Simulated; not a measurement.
MgSe (rock salt): measured values beside static-lattice DFT from the program (plane waves, PAW), each functional on its own relaxed cell.

Basis and source of the measured values:
- a, V: room temperature; as given in M J Lucero, T M Henderson, G E Scuseria, Journal of Physics Condensed Matter (2012), arXiv:1111.4515
- ΔH_f: room temperature; 298 K; as given in Yubo Zhang, Daniil A. Kitchaev, Julia Yang et al., npj Computational Materials (2018), doi:10.1038/s41524-018-0065-z

```tsv
quantity	measured	LDA	PBE	r²SCAN
a (Å)	5.460	5.392	5.508	5.472
V (Å³/atom)	20.35	19.59	20.89	20.48
ΔH_f (eV/atom)	-1.52	-1.29	-1.24	-1.46
```

Where the basis is not the static lattice, differences also hold thermal and zero-point effects, which the calculations leave out.

All cells were relaxed under the symmetry of their starts (and spin orders); stability against distortions was not tested throughout. Scalar-relativistic: spin–orbit coupling is off unless named, which matters more the heavier the elements.

Potentials: the later of the program's two PAW sets.

The program is a plane-wave DFT code.

Formation energies count from the lowest solids of the elements computed at the same level, not from gases.
